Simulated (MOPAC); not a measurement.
# PM6-D3 run of CH4 (methane)

What is the adiabatic ionisation energy of CH4 (methane) at PM6-D3? 

The calculation is run with MOPAC 23.2.5.

4 further runs of the same task are left out: 4 set aside as unsound or not needed.

**What was measured.**

NIST CCCBDB quotes, for the gas: adiabatic ionisation energy 12.61 eV.

Active Thermochemical Tables quotes, for the gas at 298.15 K: heat of formation -17.8 kcal/mol.

The runs below are set against these values where they give the same quantity.

**1. The structure to begin with**

CH4: 5 atoms, total charge 0, spin state singlet. As SMILES, `C`. All atoms were displaced at random from a relaxed shape. The run starts from this shape.

Bond lengths: C1–H2 1.096 Å, C1–H3 1.088 Å, C1–H4 1.107 Å, C1–H5 1.094 Å. Angles: H2–C1–H3 111.1°, H2–C1–H4 108.2°, H2–C1–H5 109.2°, H3–C1–H4 109.2°, H3–C1–H5 109.9°, H4–C1–H5 109.2°.

**2. A geometry optimisation at PM6-D3**

Input file job.mop:

```
PM6-D3 EF CYCLES=300 GRADIENTS SINGLET PRECISE GNORM=0.02 DISP AUX(PRECISION=6) THREADS=1
optimise of CH4
C
C     -0.008565     0.004523     0.006131
H      0.168125    -0.247785     1.058247
H     -1.016002     0.387557    -0.141026
H      0.122286    -0.915099    -0.596812
H      0.724805     0.751312    -0.313808
```

On the command line:

```
$ mopac job.mop
```

job.out:

```text
MOPAC v23.2.5
PM6-D3 CALCULATION RESULTS
[...]
 *  GNORM      - EXIT WHEN GRADIENT NORM DROPS BELOW 0.020
[...]
           Empirical Formula: C H4  =     5 atoms
      MOLECULAR POINT GROUP   :   C1
[...]
 CYCLE:     1 TIME:   0.000 TIME LEFT:  2.00D  GRAD.:    20.822 HEAT: -12.06757
[...]
 CYCLE:    12 TIME:   0.008 TIME LEFT:  2.00D  GRAD.:     0.013 HEAT: -12.34208
[...]
     SCF FIELD WAS ACHIEVED
[...]
                              SUM =        -12.34208 KCAL/MOL = FINAL HEAT OF FORMATION
          TOTAL ENERGY            =       -177.17021 EV
          ELECTRONIC ENERGY       =       -394.15676 EV
          CORE-CORE REPULSION     =        216.98655 EV
          COSMO AREA              =         54.81 SQUARE ANGSTROMS
          COSMO VOLUME            =         37.05 CUBIC ANGSTROMS
          GRADIENT NORM           =          0.01335          =       0.00597 PER ATOM
          IONIZATION POTENTIAL    =         13.674979 EV
          HOMO LUMO ENERGIES (EV) =        -13.675  6.016
          NO. OF FILLED LEVELS    =          4
          MOLECULAR WEIGHT        =         16.0426         POINT GROUP:  Td
[...]
                             CARTESIAN COORDINATES
   1    C       -0.004067017    -0.001115882     0.003726912
   2    H        0.155531595    -0.237303487     1.050246391
   3    H       -1.008416028     0.385811265    -0.130506206
   4    H        0.120234624    -0.898627106    -0.592472447
   5    H        0.716336414     0.745570200    -0.312367634
           Empirical Formula: C H4  =     5 atoms
      MOLECULAR POINT GROUP   :   Td
[...]
              NET ATOMIC CHARGES AND DIPOLE CONTRIBUTIONS
  ATOM NO.   TYPE          CHARGE      No. of ELECS.   s-Pop       p-Pop
    1          C          -0.655100        4.6551     1.07697     3.57813
    2          H           0.163776        0.8362     0.83622
    3          H           0.163775        0.8362     0.83623
    4          H           0.163772        0.8362     0.83623
    5          H           0.163777        0.8362     0.83622
 DIPOLE           X         Y         Z       TOTAL
 POINT-CHG.    -0.000    -0.000     0.000     0.000
 HYBRID        -0.000    -0.000    -0.000     0.000
 SUM           -0.000    -0.000    -0.000     0.000
[...]
 * JOB ENDED NORMALLY *
[...]
```

Run time: 0.06 s. Hardware: 1 thread of AMD EPYC 9R45 (Zen 5), shared host.

Steps, from the record of the run:

```csv
step,energy from the first frame kept (eV),largest force (eV/Å)
0,0.0000,0.5714
1,-0.0099,0.1778
2,-0.0112,0.1250
3,-0.0113,0.1912
4,-0.0115,0.1019
5,-0.0119,0.0194
6,-0.0119,0.0097
7,-0.0119,0.0059
8,-0.0119,0.0016
9,-0.0119,0.0008
10,-0.0119,0.0008
11,-0.0119,0.0004
```

After the run. Bond lengths: C1–H2 1.085 Å, C1–H3 1.085 Å, C1–H4 1.085 Å, C1–H5 1.085 Å. Angles: H2–C1–H3 109.5°, H2–C1–H4 109.5°, H2–C1–H5 109.5°, H3–C1–H4 109.5°, H3–C1–H5 109.5°, H4–C1–H5 109.5°.

**3. The doublet cation: a structure relaxation at PM6-D3**

Input file calc.mop:

```
PM6-D3 UHF DISP CYCLES=300 CHARGE=1 GNORM=0.05 DOUBLET AUX(PRECISION=6) T=10M THREADS=1
optimise of CH4

C -0.004067 1 -0.001116 1 0.003727 1
H 0.155532 1 -0.237303 1 1.050246 1
H -1.008416 1 0.385811 1 -0.130506 1
H 0.120235 1 -0.898627 1 -0.592472 1
H 0.716336 1 0.745570 1 -0.312368 1
```

On the command line:

```
$ mopac calc.mop
```

calc.out:

```text
MOPAC v23.2.5
PM6-D3 CALCULATION RESULTS
[...]
 *  GNORM      - EXIT WHEN GRADIENT NORM DROPS BELOW 0.050
[...]
           Empirical Formula: C H4  =     5 atoms
      MOLECULAR POINT GROUP   :   Td
[...]
 CYCLE:     1 TIME:   0.008 TIME LEFT: 10.00M  GRAD.:   189.164 HEAT:  299.7862
[...]
 CYCLE:    27 TIME:   0.000 TIME LEFT: 10.00M  GRAD.:     0.039 HEAT:  248.4518
[...]
     SCF FIELD WAS ACHIEVED
[...]
                              SUM =        248.45176 KCAL/MOL = FINAL HEAT OF FORMATION
          TOTAL ENERGY            =       -165.85773 EV
          ELECTRONIC ENERGY       =       -372.32393 EV
          CORE-CORE REPULSION     =        206.46620 EV
          COSMO AREA              =         56.49 SQUARE ANGSTROMS
          COSMO VOLUME            =         38.63 CUBIC ANGSTROMS
          GRADIENT NORM           =          0.03945          =       0.01764 PER ATOM
          IONIZATION POTENTIAL    =         18.538526 EV
          ALPHA SOMO LUMO (EV)    =        -18.539 -5.804
          BETA  SOMO LUMO (EV)    =        -22.359 -7.701
          NO. OF ALPHA ELECTRONS  =          4
          NO. OF BETA  ELECTRONS  =          3
          MOLECULAR WEIGHT        =         16.0426         POINT GROUP:  C2v
[...]
                             CARTESIAN COORDINATES
   1    C        0.118567796     0.052643422     0.107114646
   2    H       -0.071757035     0.165578031     1.179076741
   3    H       -1.056909948    -0.327134928    -0.236849862
   4    H       -0.421412689    -0.320114642    -0.994844225
   5    H        1.110421537     0.291540709    -0.289385087
           Empirical Formula: C H4  =     5 atoms
      MOLECULAR POINT GROUP   :   C2v
[...]
              NET ATOMIC CHARGES AND DIPOLE CONTRIBUTIONS
  ATOM NO.   TYPE          CHARGE      No. of ELECS.   s-Pop       p-Pop
    1          C          -0.299352        4.2994     1.16389     3.13546
    2          H           0.291438        0.7086     0.70856
    3          H           0.358178        0.6418     0.64182
    4          H           0.358326        0.6417     0.64167
    5          H           0.291409        0.7086     0.70859
 DIPOLE           X         Y         Z       TOTAL
 POINT-CHG.    -1.554    -0.682    -1.310     2.144
 HYBRID        -0.536    -0.235    -0.452     0.739
 SUM           -2.090    -0.917    -1.762     2.883
[...]
                    (S**2)  =    0.753312
[...]
 * JOB ENDED NORMALLY *
[...]
```

Wall time 0.08 s (1 thread of AMD EPYC 9R45 (Zen 5), shared host).

Step by step:

```csv
step,energy from the first frame kept (eV),largest force (eV/Å)
0,0.0000,6.5379
2,-0.9423,1.8859
4,-1.0532,0.4184
6,-1.2971,1.3013
8,-1.9157,0.8774
10,-2.0891,0.3611
12,-2.1138,0.2479
14,-2.1331,0.5683
16,-2.1507,1.4508
18,-2.2203,0.2706
20,-2.2257,0.0363
22,-2.2261,0.0087
24,-2.2261,0.0013
26,-2.2261,0.0013
```

After the run. Bond lengths: C1–H2 1.095 Å, C1–H3 1.282 Å, C1–H4 1.283 Å, C1–H5 1.095 Å. Angles: H2–C1–H3 97.7°, H2–C1–H4 143.0°, H2–C1–H5 119.3°, H3–C1–H4 45.4°, H3–C1–H5 143.0°, H4–C1–H5 97.7°.

**4. Outcome**

Level: PM6-D3.

| quantity | value |
| --- | --- |
| run 1, PM6-D3: total energy at the end | -6.51089 Eh |
| run 1, PM6-D3: dipole moment | 0.00 D |
| run 1, PM6-D3: HOMO energy | -13.68 eV |
| run 1, PM6-D3: LUMO energy | 6.02 eV |
| run 1, PM6-D3: HOMO–LUMO gap | 19.69 eV |
| run 1, PM6-D3: dispersion energy | -0.22 kJ/mol |
| run 1, PM6-D3: heat of formation | -12.3 kcal/mol |
| doublet cation: total energy at the end | -6.09516 Eh |
| doublet cation: HOMO energy (over α and β) | -18.54 eV |
| doublet cation: LUMO energy (over α and β) | -7.70 eV |
| doublet cation: dispersion energy | -0.55 kJ/mol |
| doublet cation: heat of formation | 248.5 kcal/mol |
| doublet cation: ⟨S²⟩ | 0.753 |
| adiabatic ionisation energy (to the doublet cation, no zero-point term) | 11.309 eV |

The adiabatic ionisation energy (to the doublet cation, no zero-point term) is 11.31 eV (261 kcal/mol). The measured adiabatic value is 12.61 eV (NIST CCCBDB), which includes the change in zero-point energy. The optimisation (run 1, PM6-D3) took 11 steps and changed the energy by -0.012 eV. The measured heat of formation at 298 K is -17.8 kcal/mol (Active Thermochemical Tables); the method is off by +5.5 kcal/mol. The optimisation (doublet cation) took 26 steps and changed the energy by -2.226 eV.
